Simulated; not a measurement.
TiAl: computed property card

TiAl:
```yaml
crystal:
  lattice:
    - [2.76465, 0.00000, 0.00000]
    - [0.00000, 2.76465, 0.00000]
    - [0.00000, 0.00000, 4.00335]
  atoms:
    - { symbol: Ti, position: [0.50000, 0.50000, 0.50000] }
    - { symbol: Al, position: [0.00000, 0.00000, 0.00000] }
```

Space group P4/mmm (No. 123), L1₀ or tetragonal B2; conventional cell a = b = 2.765 Å, c = 4.003 Å, α = β = γ = 90.00°.

Method: the unnamed program at the LDA level (PAW). Structure relaxed to zero pressure with the same functional. Other levels are named where they apply.

Cell and energy:

```yaml
volume_per_atom: 15.30 Å³
density: 4.06 g/cm³
Formation energy from the elements (no fitted shifts): -413 meV/atom
```

Electronic structure:

```yaml
electronic_character: metallic (no gap)
Density of states at the Fermi level: 0.89 states/eV per atom (mean over ±0.08 eV)
```

Mechanics:

```yaml
Bulk modulus (Birch–Murnaghan fit): 127 GPa
Pressure derivative B′: 3.9
Elastic constants (relaxed ions, GPa): C11 = 212, C12 = 69.7, C13 = 100, C33 = 181, C44 = 125, C66 = 37.6
mechanical_stability: stable (all eigenvalues of C positive)
hill_bulk_and_shear_moduli: 127 and 70.7 GPa
Young's modulus: 179 GPa
Poisson's ratio: 0.27
debye_temperature_from_the_elastic_constants: 556 K
```

Phonons:

```yaml
highest_zone_centre_frequency: 318 cm⁻¹
zone_centre_stability: no imaginary mode at Γ
```

Measured values beside these (the calculation is for a static lattice, so differences also hold thermal and zero-point effects unless the basis says static lattice):

```tsv
quantity	measured	LDA	basis and source
c (Å)	4.077	4.003	temperature not stated; as given in Rajendra R. Zope, Y. Mishin, Physical review. B, Condensed matter (2003), arXiv:cond-mat/0306298
ΔH_f (eV/atom)	-0.38	-0.41	temperature not stated; as given in Rajendra R. Zope, Y. Mishin, Physical review. B, Condensed matter (2003), arXiv:cond-mat/0306298
```

Symmetry was held in the LDA relaxation. No spin polarisation was allowed. As this level gives no gap, shear constants depend on the k-mesh and smearing (Fermi–Dirac, 0.1 eV here). As this level gives no gap, phonon frequencies hold no LO–TO term and depend on the k-mesh and smearing (Fermi–Dirac, 0.1 eV here). Axis ratios of metals converge slowly with the k-mesh, so a and c are less sure than the volume. The references are the lowest solids computed at this level, not always the standard phases.

Potentials: the earlier of the program's two PAW sets. The files were generated under PBE; for other functionals the program regenerates the frozen cores, and for LDA and PBEsol the local potential too.
